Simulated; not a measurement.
HfO₂ in space group P2_1/c (No. 14; Hf on 4e, O on 4e, O on 4e) is relaxed with the unnamed program at the PBE level (PAW). What lattice parameters of the conventional cell result?

a = 5.162 Å, b = 5.212 Å, c = 5.353 Å, β = 99.7°.

Give the free coordinates with the occupied sites.

In one choice of origin and axes:

```
atom  site  symmetry       x       y       z
----  ----  --------  ------  ------  ------
Hf      4e         1  0.2757  0.0429  0.2084
O       4e         1  0.5508  0.2572  0.0234
O       4e         1  0.0671  0.3286  0.3485
```

Is it a metal or does it have a gap at this level?

A gap of 4.04 eV, indirect.

Measured, for comparison: gap (eV) 5.70 [temperature not stated; as given in Kamal Choudhary, Qin Zhang, Andrew C.E. Reid et al., Scientific Data (2018), arXiv:1804.01032] against 4.04 (no spin–orbit coupling). The calculation is for a static lattice.

The cell was relaxed with PBE under the symmetry of its start. The run is not spin-polarised. Scalar-relativistic: spin–orbit coupling is off unless named, which matters more the heavier the elements.

Potentials: the earlier of the program's two PAW sets.
